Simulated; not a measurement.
# C₂H (doublet): correlated methods under varied settings at distance C1–C2 = 1.617 Å

Aim: run C₂H (doublet) at one geometry under a spread of methods and options, and see what each costs and gives.

Program: an electronic-structure code, Gaussian basis. Level of theory: the settings change from run to run. These are calculated values, not measurements.

31 further runs of the same task are left out: 5 for a known fault of the program, 22 that didn't finish, 4 set aside as unsound or not needed. Runs told in other sessions of the task aren't counted.

**1. The system**

The geometry derives from a PBE0/def2-TZVP stationary point (not a proven minimum). One bond is set to the value named and the two fragments are kept rigid.

3 atoms, charge 0, spin multiplicity 2.

Atoms are counted from 1 here; the program's logs count them from 0.

Bond lengths: C1–C2 1.617 Å, C1–H3 1.066 Å. Angles: C2–C1–H3 180.0°.

Geometry (Å):

```xyz
3

C     0.00000    0.00000    0.18366
C     0.00000    0.00000   -1.43334
H     0.00000    0.00000    1.24968
```

**2. CISDT/6-31G**

in.yaml reads:

```yaml
crystal:
  periodic: [false, false, false]
  atoms:
    - {symbol: C, position_ang: [0.000000, 0.000000, 0.183661]}
    - {symbol: C, position_ang: [0.000000, 0.000000, -1.433339]}
    - {symbol: H, position_ang: [0.000000, 0.000000, 1.249678]}
basis:
  gaussian: {orbitals: 6-31G}
magnetization: {spin_polarized: false, initial_magnetization: 1}
hamiltonian: {pseudopotentials: {relativity: scalar}}
correlation: {active_space: {ras: {orbitals: [4, 1, 13], electrons: 9, max_holes: 3, max_particles: 3}, fixed_orbitals: true}}
output: {forces: true}
```

Command:

```bash
$ dft run in.yaml --threads 1 --pin off --events-out ev --progress --plain --max-ram 2393MiB
```

The program printed:

```text
Functional definition: HF
  name "HF"
  cite "Fock, Z. Phys. 61, 126 (1930) doi:10.1007/BF01340294"
  parent pbe
  exchange = exact_x
  correlation = 0
286 factors; integrals over basis functions are off by at most 2.7e-4 eV
mean field evaluation 1: about -2068.5083 eV, gradient 9.1e0 eV
mean field evaluation 2: about -2068.5115 eV, gradient 9.1e0 eV
mean field evaluation 4: about -2068.9544 eV, gradient 2.6e0 eV
mean field evaluation 8: about -2069.0043 eV, gradient 4.7e-1 eV
mean field evaluation 16: about -2069.0276 eV, gradient 1.8e-6 eV
mean field evaluation 32: about -2062.4529 eV, gradient 4.2e1 eV
mean field evaluation 64: about -2066.5101 eV, gradient 1.5e0 eV
mean field evaluation 96: about -2069.0009 eV, gradient 4.7e-1 eV
mean field -2069.02760996 eV, -76.0353622289 hartree, gradient 1.8e-6 eV, S^2 0.750000; 5 other end points of the search recorded, 0 dependent functions left out
reference -2069.02760996 eV, -76.0353622289 hartree; 7, 6 occupied and 13, 14 virtual orbitals, 286 factors
state -2074.28746616 eV, -76.2286583788 hartree
the calculation of the forces begins
Total energy: -2074.28746616 eV, -76.2286583788 hartree
Relativity: scalar
Atom 0 at     0.000000     0.000000     0.183661 Å, force     0.000000    -0.000000    -8.968257 eV/Å
Atom 1 at     0.000000     0.000000    -1.433339 Å, force     0.000000     0.000000     8.151093 eV/Å
Atom 2 at     0.000000     0.000000     1.249678 Å, force    -0.000000    -0.000000     0.817164 eV/Å
Dipole moment:    -0.000000    -0.000000     0.421253 e Å
```

Run time: 2.3 s. Hardware: 1 thread of Arm Neoverse V1, shared host.

From the report: 32,808 determinants.

**3. CASCI(5,4)/6-31G**

in.yaml reads:

```yaml
crystal:
  periodic: [false, false, false]
  atoms:
    - {symbol: C, position_ang: [0.000000, 0.000000, 0.183661]}
    - {symbol: C, position_ang: [0.000000, 0.000000, -1.433339]}
    - {symbol: H, position_ang: [0.000000, 0.000000, 1.249678]}
basis:
  gaussian: {orbitals: 6-31G}
magnetization: {spin_polarized: false, initial_magnetization: 1}
correlation: {active_space: {window: {electrons: 5, orbitals: 4}, fixed_orbitals: true}}
```

Same command.

The program printed:

```text
Functional definition: HF
  name "HF"
  cite "Fock, Z. Phys. 61, 126 (1930) doi:10.1007/BF01340294"
  parent pbe
  exchange = exact_x
  correlation = 0
286 factors; integrals over basis functions are off by at most 2.7e-4 eV
mean field evaluation 1: about -2067.7343 eV, gradient 9.2e0 eV
mean field evaluation 2: about -2067.7375 eV, gradient 9.2e0 eV
mean field evaluation 4: about -2068.1820 eV, gradient 2.6e0 eV
mean field evaluation 8: about -2068.2313 eV, gradient 4.7e-1 eV
mean field evaluation 16: about -2068.2545 eV, gradient 1.7e-6 eV
mean field evaluation 32: about -2061.6812 eV, gradient 4.2e1 eV
mean field evaluation 64: about -2066.6684 eV, gradient 3.3e0 eV
mean field evaluation 96: about -2068.2527 eV, gradient 2.0e-1 eV
mean field -2068.25445983 eV, -76.0069494857 hartree, gradient 1.7e-6 eV, S^2 0.750000; 5 other end points of the search recorded, 0 dependent functions left out
reference -2068.25445983 eV, -76.0069494857 hartree; 7, 6 occupied and 13, 14 virtual orbitals, 286 factors
state -2069.49969692 eV, -76.0527111047 hartree
Total energy: -2069.49969692 eV, -76.0527111047 hartree
```

Wall time 0.21 s (1 thread of Arm Neoverse V1, shared host).

From the report: 6 determinants; active occupations 2.00, 1.80, 1.00, 0.20.

**4. CASSCF(5,7)/6-31G**

in.yaml reads:

```yaml
crystal:
  periodic: [false, false, false]
  atoms:
    - {symbol: C, position_ang: [0.000000, 0.000000, 0.183661]}
    - {symbol: C, position_ang: [0.000000, 0.000000, -1.433339]}
    - {symbol: H, position_ang: [0.000000, 0.000000, 1.249678]}
basis:
  gaussian: {orbitals: 6-31G, point_charges: [{charge: -1.00, position_ang: [3.090, -0.164, -0.463]}]}
magnetization: {spin_polarized: false, initial_magnetization: 1}
hamiltonian: {pseudopotentials: {relativity: none}}
correlation: {active_space: {window: {electrons: 5, orbitals: 7}, states: [{multiplicity: 2, weights: [1, 1, 1, 1]}, {multiplicity: 4, weights: [1]}], root: 3}}
```

Same command.

The program printed, shortened:

```text
Functional definition: HF
  name "HF"
  cite "Fock, Z. Phys. 61, 126 (1930) doi:10.1007/BF01340294"
  parent pbe
[...]
442 factors; integrals over basis functions are off by at most 5.1e-8 eV
[...]
mean field -2068.44414441 eV, -76.0139202653 hartree, gradient 4.3e-6 eV, S^2 0.750000; 6 other end points of the search recorded, 0 dependent functions left out
reference -2068.44414441 eV, -76.0139202653 hartree; 7, 6 occupied and 13, 14 virtual orbitals, 442 factors
state -2071.44652859 eV, -76.1242558487 hartree
state -2071.13844702 eV, -76.1129340600 hartree
state -2069.47251631 eV, -76.0517122355 hartree
state -2068.15467777 eV, -76.0032825624 hartree
state -2069.02870278 eV, -76.0354023891 hartree
Total energy: -2068.15467777 eV, -76.0032825624 hartree
```

It took 4.1 s on 1 thread of Arm Neoverse V1, shared host.

From the report: 735 determinants; active occupations (of the averaged states) 1.75, 1.36, 1.24, 0.43, 0.17, 0.04, 0.00.

**5. NEVPT2(5,3)/6-31G**

in.yaml reads:

```yaml
crystal:
  periodic: [false, false, false]
  atoms:
    - {symbol: C, position_ang: [0.000000, 0.000000, 0.183661]}
    - {symbol: C, position_ang: [0.000000, 0.000000, -1.433339]}
    - {symbol: H, position_ang: [0.000000, 0.000000, 1.249678]}
basis:
  gaussian: {orbitals: 6-31G}
magnetization: {spin_polarized: false, initial_magnetization: 1}
correlation: {method: sc_nevpt2, electrons: outside_noble_gas, active_space: {window: {electrons: 5, orbitals: 3}}}
accuracy: high
scf: {lower_state_search: off}
```

Same command.

The program printed, shortened:

```text
Functional definition: HF
  name "HF"
  cite "Fock, Z. Phys. 61, 126 (1930) doi:10.1007/BF01340294"
  parent pbe
[...]
463 factors; integrals over basis functions are off by at most 2.6e-9 eV
[...]
mean field -2068.25455196 eV, -76.0069528712 hartree, gradient 9.9e-9 eV, S^2 0.750000; 0 other end points of the search recorded, 0 dependent functions left out
reference -2068.25455196 eV, -76.0069528712 hartree; 7, 6 occupied and 13, 14 virtual orbitals, 463 factors
state -2068.25455196 eV, -76.0069528712 hartree
state -2068.25455196 eV, -76.0069528712 hartree; corrected -2072.42839282 eV, -76.1603386936 hartree
WARN: 2 active orbitals are nearly empty or full. The corrections depend on them more than the energy does, and are more stable in an active space without them
Total energy: -2072.42839282 eV, -76.1603386936 hartree
Checks for a lower state left out: stability, starts, cluster_reference, orbital_swaps, neighbouring_geometries, increment
```

It took 0.18 s on 1 thread of Arm Neoverse V1, shared host.

From the report: 1 determinant; active occupations 2.00, 2.00, 1.00. The report marks this result as in doubt.

**6. CCSDT(Q)/6-31G**

in.yaml reads:

```yaml
crystal:
  periodic: [false, false, false]
  atoms:
    - {symbol: C, position_ang: [0.000000, 0.000000, 0.183661]}
    - {symbol: C, position_ang: [0.000000, 0.000000, -1.433339]}
    - {symbol: H, position_ang: [0.000000, 0.000000, 1.249678]}
basis:
  gaussian: {orbitals: 6-31G, fitting: {mean_field: def2-universal-jkfit}}
magnetization: {spin_polarized: true, initial_magnetization: 1}
hamiltonian: {xc: {name: B3LYP}}
correlation: {method: ccsdt_q, electrons: all}
```

The command is unchanged.

The program printed, shortened:

```text
Functional definition: B3LYP
  name "B3LYP"
  cite "Stephens, Devlin, Chabalowski & Frisch, J. Phys. Chem. 98, 11623 (1994) doi:10.1021/j100096a001"
  cite "Becke, Phys. Rev. A 38, 3098 (1988) doi:10.1103/PhysRevA.38.3098"
  cite "Lee, Yang & Parr, Phys. Rev. B 37, 785 (1988) doi:10.1103/PhysRevB.37.785"
  cite "Vosko, Wilk & Nusair, Can. J. Phys. 58, 1200 (1980) doi:10.1139/p80-159"
[...]
168 factors; integrals over basis functions are off by at most 3.2e-2 eV
[...]
mean field -2081.83897363 eV, -76.5061711599 hartree, gradient 3.7e-6 eV, S^2 0.781827; 4 other end points of the search recorded, 0 dependent functions left out
reference -2068.01438240 eV, -75.9981268027 hartree; 7, 6 occupied and 13, 14 virtual orbitals, 168 factors
second order -5.40929671 eV of doubles, -0.29974926 eV of singles
cycle   1  -5.11734496 eV  change    5.8e-1 eV  update   1.4e-1
[...]
cycle  23  -6.01367732 eV  change   -5.4e-7 eV  update   5.0e-7
perturbative correction -0.05697881 eV, -0.0020939326 hartree
Total energy: -2074.08503852 eV, -76.2212193004 hartree
```

Wall time 6 s (1 thread of Arm Neoverse V1, shared host).

From the report: ⟨S²⟩ of the determinant 0.782 (pure doublet: 0.75); correlation -6.0707 eV; T1 0.014; largest double amplitude 0.22. The orbitals are Kohn-Sham ones, so correlation energy and T1 don't compare with those on Hartree-Fock orbitals.

**7. All runs side by side**

Where basis and cores are those of an earlier FCI/6-31G run (-2074.0332 eV), and the records show the same count of frozen orbitals and kind of state, the miss against it is given; a blank cell means that this couldn't be shown. † marks a result that the program doubts.

```csv
level,correlated,functions,energy (eV),from FCI (meV),time
CISDT/6-31G (relativity set),outside noble gas,20,-2074.2875,,2.3 s
"CASCI(5,4)/6-31G",,20,-2069.4997,4533.5,0.21 s
"CASSCF(5,7)/6-31G (excited root 3 of an average, beside a point charge)",,20,-2068.1547,,4.1 s
"NEVPT2(5,3)/6-31G †",outside noble gas,20,-2072.4284,1604.8,0.18 s
CCSDT(Q)/6-31G (on B3LYP orbitals),all,20,-2074.0850,,6 s
```

**8. What came out**

| quantity | value |
| --- | --- |
| runs | 5 |
| quickest | NEVPT2(5,3)/6-31G †, 0.18 s |
| slowest | CCSDT(Q)/6-31G (on B3LYP orbitals), 6 s |

**Reading.** Total energies in different bases, with other cores or another treatment of relativity can't be set against each other. CCSDT(Q)/6-31G (on B3LYP orbitals) took 34 times as long as NEVPT2(5,3)/6-31G †; the jobs differ in more than the method. Hartree-Fock, CASSCF and CASCI lack dynamic correlation by design.
